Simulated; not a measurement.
**SiH3Cl (singlet): correlated methods under varied settings at distance Cl1–H2 along a hydrogen transfer = 1.393 Å**

Aim: run SiH3Cl (singlet) at one geometry under a spread of methods and options, and see what each costs and gives.

Computed with an electronic-structure code, Gaussian basis. Level: the settings change from run to run.

7 further runs of the same task are left out: 2 for a mislabelled method, 5 that didn't finish.

## 1. The geometry

The geometry derives from fragments relaxed apart (PBE0/def2-TZVP) and kept rigid, so it is no stationary point. A hydrogen atom is moved between rigid fragments.

5 atoms, charge 0, spin multiplicity 1.

Atoms are counted from 1 here; the program's logs count them from 0.

Bond lengths: Cl1–H2 1.393 Å, Si3–H4 1.526 Å, Si3–H5 1.526 Å. Angles: H4–Si3–H5 91.2°.

## 2. CISD/6-31G

The input, in.yaml:

```yaml
crystal:
  periodic: [false, false, false]
  atoms:
    - {symbol: Cl, position_ang: [-1.450135, 0.026478, 0.000000]}
    - {symbol: H, position_ang: [-0.057135, 0.026478, 0.000000]}
    - {symbol: Si, position_ang: [1.668865, 0.026478, 0.000000]}
    - {symbol: H, position_ang: [2.281045, -0.847806, 1.090012]}
    - {symbol: H, position_ang: [2.281045, -0.847806, -1.090012]}
basis:
  gaussian: {orbitals: 6-31G}
correlation: {active_space: {ras: {orbitals: [7, 0, 15], electrons: 14, max_holes: 2, max_particles: 2}, fixed_orbitals: true}}
```

Started as:

```
dft run in.yaml --threads 1 --pin off --events-out ev --progress --plain --max-ram 2393MiB
```

Log:

```text
Functional definition: HF
  name "HF"
  cite "Fock, Z. Phys. 61, 126 (1930) doi:10.1007/BF01340294"
  parent pbe
  exchange = exact_x
  correlation = 0
376 factors; integrals over basis functions are off by at most 3.0e-4 eV
mean field evaluation 1: about -20407.0705 eV, gradient 1.3e1 eV
mean field evaluation 2: about -20407.0727 eV, gradient 1.3e1 eV
mean field evaluation 4: about -20407.9474 eV, gradient 1.1e0 eV
mean field evaluation 8: about -20407.9670 eV, gradient 2.0e-4 eV
mean field -20407.96679840 eV, -749.9789468246 hartree, gradient 1.4e-6 eV, S^2 0.000000; 0 other end points of the search recorded, 0 dependent functions left out
reference -20407.96679840 eV, -749.9789468246 hartree; 17, 17 occupied and 15, 15 virtual orbitals, 376 factors
state -20411.30630992 eV, -750.1016716092 hartree
Total energy: -20411.30630992 eV, -750.1016716092 hartree
```

Run time: 0.51 s. Hardware: 1 thread of Arm Neoverse V2, shared host.

From the report: 8,082 determinants.

## 3. HF/6-31G

Changes to in.yaml since step 2:

```diff
@@ -10,2 +10,4 @@
   gaussian: {orbitals: 6-31G}
-correlation: {active_space: {ras: {orbitals: [7, 0, 15], electrons: 14, max_holes: 2, max_particles: 2}, fixed_orbitals: true}}
+magnetization: {spin_polarized: true, initial_magnetization: 0}
+hamiltonian: {xc: hf}
+output: {orbitals: {seedname: orbitals}}
```

The command is unchanged.

Log:

```text
Functional definition: HF
  name "HF"
  cite "Fock, Z. Phys. 61, 126 (1930) doi:10.1007/BF01340294"
  parent pbe
  exchange = exact_x
  correlation = 0
376 factors; integrals over basis functions are off by at most 3.0e-4 eV
mean field evaluation 1: about -20407.0705 eV, gradient 9.5e0 eV
mean field evaluation 2: about -20407.0727 eV, gradient 9.5e0 eV
mean field evaluation 4: about -20407.9474 eV, gradient 7.8e-1 eV
mean field evaluation 8: about -20407.9670 eV, gradient 3.6e-4 eV
mean field evaluation 16: about -20408.1300 eV, gradient 6.4e-2 eV
mean field -20408.13007790 eV, -749.9849472353 hartree, gradient 3.2e-5 eV, S^2 0.513410; 1 other end points of the search recorded, 0 dependent functions left out
reference -20408.13007790 eV, -749.9849472353 hartree; 17, 17 occupied and 15, 15 virtual orbitals, 376 factors
Total energy: -20408.13007790 eV, -749.9849472353 hartree
```

Wall time 0.3 s (1 thread of Arm Neoverse V2, shared host).

From the report: ⟨S²⟩ of the determinant 0.513 (pure singlet: 0.00). The determinant is far from a pure spin state, so its energy mixes those of several spin states (harmless only where they are near-degenerate, as at dissociation).

## 4. HF/6-31++G**

Changes to in.yaml since step 3:

```diff
@@ -9,5 +9,6 @@
 basis:
-  gaussian: {orbitals: 6-31G}
-magnetization: {spin_polarized: true, initial_magnetization: 0}
+  gaussian: {orbitals: "6-31++G**"}
+magnetization: {spin_polarized: false}
 hamiltonian: {xc: hf}
-output: {orbitals: {seedname: orbitals}}
+accuracy: high
+output: {forces: true, orbitals: {seedname: orbitals}}
```

Same command.

Log, cut to the lines that bear on the results:

```text
Functional definition: HF
  name "HF"
  cite "Fock, Z. Phys. 61, 126 (1930) doi:10.1007/BF01340294"
  parent pbe
[...]
1195 factors; integrals over basis functions are off by at most 3.8e-9 eV
[...]
mean field -20409.50425774 eV, -750.0354474133 hartree, gradient 1.4e-8 eV, S^2 0.000000; 0 other end points of the search recorded, 0 dependent functions left out
[...]
reference -20409.50425774 eV, -750.0354474133 hartree; 17, 17 occupied and 47, 47 virtual orbitals, 1195 factors
Total energy: -20409.50425774 eV, -750.0354474133 hartree
Atom 0 at    -1.450135     0.026478     0.000000 Å, force     0.479135    -0.397902     0.000000 eV/Å
Atom 1 at    -0.057135     0.026478     0.000000 Å, force    -2.708092     0.854868    -0.000000 eV/Å
Atom 2 at     1.668865     0.026478     0.000000 Å, force     2.625641    -1.406459    -0.000000 eV/Å
Atom 3 at     2.281045    -0.847806     1.090012 Å, force    -0.198342     0.474746    -0.087091 eV/Å
Atom 4 at     2.281045    -0.847806    -1.090012 Å, force    -0.198342     0.474746     0.087091 eV/Å
Dipole moment:     0.643036     0.065432     0.000000 e Å
```

Wall time 1.4 s (1 thread of Arm Neoverse V2, shared host).

## 5. HF/def2-mTZVP

Changes to in.yaml since step 4:

```diff
@@ -9,6 +9,5 @@
 basis:
-  gaussian: {orbitals: "6-31++G**"}
-magnetization: {spin_polarized: false}
+  gaussian: {orbitals: def2-mTZVP}
+magnetization: {spin_polarized: true, initial_magnetization: 0}
 hamiltonian: {xc: hf}
-accuracy: high
 output: {forces: true, orbitals: {seedname: orbitals}}
```

The command is unchanged.

Log, cut to the lines that bear on the results:

```text
Functional definition: HF
  name "HF"
  cite "Fock, Z. Phys. 61, 126 (1930) doi:10.1007/BF01340294"
  parent pbe
[...]
477 factors; integrals over basis functions are off by at most 8.5e-4 eV
[...]
mean field -20410.60815872 eV, -750.0760150259 hartree, gradient 1.6e-5 eV, S^2 0.544237; 1 other end points of the search recorded, 0 dependent functions left out
[...]
reference -20410.60815872 eV, -750.0760150259 hartree; 17, 17 occupied and 36, 36 virtual orbitals, 477 factors
Total energy: -20410.60815872 eV, -750.0760150259 hartree
Atom 0 at    -1.450135     0.026478     0.000000 Å, force    -0.605878    -0.237928    -0.000000 eV/Å
Atom 1 at    -0.057135     0.026478     0.000000 Å, force    -1.053093     0.467567     0.000000 eV/Å
Atom 2 at     1.668865     0.026478     0.000000 Å, force     2.506536    -1.546143     0.000000 eV/Å
Atom 3 at     2.281045    -0.847806     1.090012 Å, force    -0.423783     0.658252    -0.019016 eV/Å
Atom 4 at     2.281045    -0.847806    -1.090012 Å, force    -0.423783     0.658252     0.019016 eV/Å
Dipole moment:     0.548051     0.105805    -0.000000 e Å
```

Wall time 0.66 s (1 thread of Arm Neoverse V2, shared host).

From the report: ⟨S²⟩ of the determinant 0.544 (pure singlet: 0.00). The determinant is far from a pure spin state, so its energy mixes those of several spin states (harmless only where they are near-degenerate, as at dissociation).

## 6. HF/6-31++G**

Changes to in.yaml since step 5:

```diff
@@ -9,5 +9,5 @@
 basis:
-  gaussian: {orbitals: def2-mTZVP}
-magnetization: {spin_polarized: true, initial_magnetization: 0}
+  gaussian: {orbitals: "6-31++G**"}
+magnetization: {spin_polarized: false}
 hamiltonian: {xc: hf}
-output: {forces: true, orbitals: {seedname: orbitals}}
+output: {orbitals: {seedname: orbitals}}
```

Same command.

Log:

```text
Functional definition: HF
  name "HF"
  cite "Fock, Z. Phys. 61, 126 (1930) doi:10.1007/BF01340294"
  parent pbe
  exchange = exact_x
  correlation = 0
559 factors; integrals over basis functions are off by at most 1.2e-3 eV
mean field evaluation 1: about -20408.4873 eV, gradient 1.4e1 eV
mean field evaluation 2: about -20408.5029 eV, gradient 1.4e1 eV
mean field evaluation 4: about -20409.4726 eV, gradient 1.5e0 eV
mean field evaluation 8: about -20409.5042 eV, gradient 4.9e-3 eV
mean field -20409.50421467 eV, -750.0354458304 hartree, gradient 1.6e-5 eV, S^2 0.000000; 0 other end points of the search recorded, 0 dependent functions left out
reference -20409.50421467 eV, -750.0354458304 hartree; 17, 17 occupied and 47, 47 virtual orbitals, 559 factors
Total energy: -20409.50421467 eV, -750.0354458304 hartree
```

It took 0.36 s on 1 thread of Arm Neoverse V2, shared host.

## 7. CCSD/6-31G

Changes to in.yaml since step 6:

```diff
@@ -9,5 +9,5 @@
 basis:
-  gaussian: {orbitals: "6-31++G**"}
+  gaussian: {orbitals: 6-31G}
 magnetization: {spin_polarized: false}
-hamiltonian: {xc: hf}
-output: {orbitals: {seedname: orbitals}}
+hamiltonian: {xc: {name: PBE}}
+correlation: {method: ccsd, electrons: all}
```

Launched as before.

Log, cut to the lines that bear on the results:

```text
Functional definition: PBE
  name "PBE"
  cite "Perdew, Burke & Ernzerhof, Phys. Rev. Lett. 77, 3865 (1996) doi:10.1103/PhysRevLett.77.3865"
  parent pbe
[...]
376 factors; integrals over basis functions are off by at most 3.0e-4 eV
[...]
mean field -20435.20961856 eV, -750.9801019995 hartree, gradient 3.0e-6 eV, S^2 0.000000; 2 other end points of the search recorded, 0 dependent functions left out
reference -20407.50593362 eV, -749.9620103562 hartree; 17, 17 occupied and 15, 15 virtual orbitals, 376 factors
second order -3.21449268 eV of doubles, -0.38021776 eV of singles
cycle   1  -3.92482315 eV  change   -3.4e-1 eV  update   7.5e-2
[...]
cycle  11  -4.19766481 eV  change   -1.9e-5 eV  update   1.8e-5
Total energy: -20411.70359843 eV, -750.1162716927 hartree
```

It took 1.2 s on 1 thread of Arm Neoverse V2, shared host.

From the report: correlation -4.1977 eV; T1 0.013; largest double amplitude 0.14. The orbitals are Kohn-Sham ones, so correlation energy and T1 don't compare with those on Hartree-Fock orbitals.

## 8. CCSD on RHF/def2-SVP

Changes to in.yaml since step 7:

```diff
@@ -9,5 +9,5 @@
 basis:
-  gaussian: {orbitals: 6-31G}
+  gaussian: {orbitals: def2-SVP}
 magnetization: {spin_polarized: false}
-hamiltonian: {xc: {name: PBE}}
 correlation: {method: ccsd, electrons: all}
+output: {forces: true}
```

Same command.

Log, cut to the lines that bear on the results:

```text
Functional definition: HF
  name "HF"
  cite "Fock, Z. Phys. 61, 126 (1930) doi:10.1007/BF01340294"
  parent pbe
[...]
485 factors; integrals over basis functions are off by at most 1.5e-3 eV
[...]
mean field -20403.83899568 eV, -749.8272528725 hartree, gradient 4.7e-6 eV, S^2 0.000000; 0 other end points of the search recorded, 0 dependent functions left out; unrestricted orbitals would lower it
reference -20403.83899568 eV, -749.8272528725 hartree; 17, 17 occupied and 34, 34 virtual orbitals, 485 factors
second order -7.21700304 eV of doubles, -0.00000000 eV of singles
cycle   1  -7.95775991 eV  change   -7.4e-1 eV  update   7.3e-2
[...]
cycle  13  -8.28809675 eV  change   -4.0e-6 eV  update   3.1e-6
[...]
Total energy: -20412.12709243 eV, -750.1318348103 hartree
Atom 0 at    -1.450135     0.026478     0.000000 Å, force     0.449711    -0.402235     0.000000 eV/Å
Atom 1 at    -0.057135     0.026478     0.000000 Å, force    -2.006077     0.721068     0.000000 eV/Å
Atom 2 at     1.668865     0.026478     0.000000 Å, force     1.916539    -0.816860    -0.000000 eV/Å
Atom 3 at     2.281045    -0.847806     1.090012 Å, force    -0.180087     0.249013    -0.018212 eV/Å
Atom 4 at     2.281045    -0.847806    -1.090012 Å, force    -0.180087     0.249013     0.018212 eV/Å
Dipole moment:     0.446830     0.039774     0.000000 e Å
```

Run time: 4.2 s. Hardware: 1 thread of Arm Neoverse V2, shared host.

From the report: correlation -8.2881 eV; T1 0.008; largest double amplitude 0.13.

## 9. CCSDT(Q)/B/STO-3G

Changes to in.yaml since step 8:

```diff
@@ -9,5 +9,5 @@
 basis:
-  gaussian: {orbitals: def2-SVP}
-magnetization: {spin_polarized: false}
-correlation: {method: ccsd, electrons: all}
-output: {forces: true}
+  gaussian: {orbitals: STO-3G}
+magnetization: {spin_polarized: true, initial_magnetization: 0}
+hamiltonian: {xc: {name: r2SCAN}}
+correlation: {method: ccsdt_q_b, electrons: valence}
```

The command is unchanged.

Log, cut to the lines that bear on the results:

```text
Functional definition: r2SCAN
  name "r2SCAN"
  cite "Furness, Kaplan, Ning, Perdew & Sun, J. Phys. Chem. Lett. 11, 8208 (2020) doi:10.1021/acs.jpclett.0c02405"
  cite "Furness, Kaplan, Ning, Perdew & Sun, J. Phys. Chem. Lett. 11, 9248 (2020) doi:10.1021/acs.jpclett.0c03077"
  parent r2scan
[...]
338 factors; integrals over basis functions are off by at most 4.0e-8 eV
[...]
mean field -20217.17573234 eV, -742.9675044695 hartree, gradient 3.4e-6 eV, S^2 0.000000; 2 other end points of the search recorded, 0 dependent functions left out
10 core orbitals not correlated: weight in the atoms' cores, before any rotation towards them, 0.999 or more for the frozen orbitals, at most 0.000 for the correlated occupied ones
reference -20184.91109288 eV, -741.7818008393 hartree; 7, 7 occupied and 4, 4 virtual orbitals, 338 factors
second order -1.53755246 eV of doubles, -0.14701596 eV of singles
cycle   1  -2.07394893 eV  change   -3.9e-1 eV  update   6.8e-2
[...]
cycle  15  -2.38647200 eV  change   -1.2e-6 eV  update   8.6e-7
perturbative correction -0.00127644 eV, -0.0000469084 hartree
Total energy: -20187.29884133 eV, -741.8695489762 hartree
```

Wall time 5.5 s (1 thread of Arm Neoverse V2, shared host).

From the report: ⟨S²⟩ of the determinant 0.000 (pure singlet: 0.00); correlation -2.3877 eV; T1 0.015; largest double amplitude 0.18. The orbitals are Kohn-Sham ones, so correlation energy and T1 don't compare with those on Hartree-Fock orbitals.

## 10. All runs side by side

```
                                 level         correlated  functions  energy (eV)    time
                            CISD/6-31G  outside noble gas         32  -20411.3063  0.51 s
                              HF/6-31G                            32  -20408.1301   0.3 s
                          HF/6-31++G**                            64  -20409.5043   1.4 s
                         HF/def2-mTZVP                            53  -20410.6082  0.66 s
                          HF/6-31++G**                            64  -20409.5042  0.36 s
          CCSD/6-31G (on PBE orbitals)                all         32  -20411.7036   1.2 s
                  CCSD on RHF/def2-SVP                all         51  -20412.1271   4.2 s
CCSDT(Q)/B/STO-3G (on r2SCAN orbitals)            valence         21  -20187.2988   5.5 s
```

## 11. Summary of results

| quantity | value |
| --- | --- |
| runs | 8 |
| quickest | HF/6-31G, 0.3 s |
| slowest | CCSDT(Q)/B/STO-3G (on r2SCAN orbitals), 5.5 s |

What this shows: Total energies in different bases, with other cores or another treatment of relativity can't be set against each other. CCSDT(Q)/B/STO-3G (on r2SCAN orbitals) took 18 times as long as HF/6-31G; the jobs differ in more than the method.
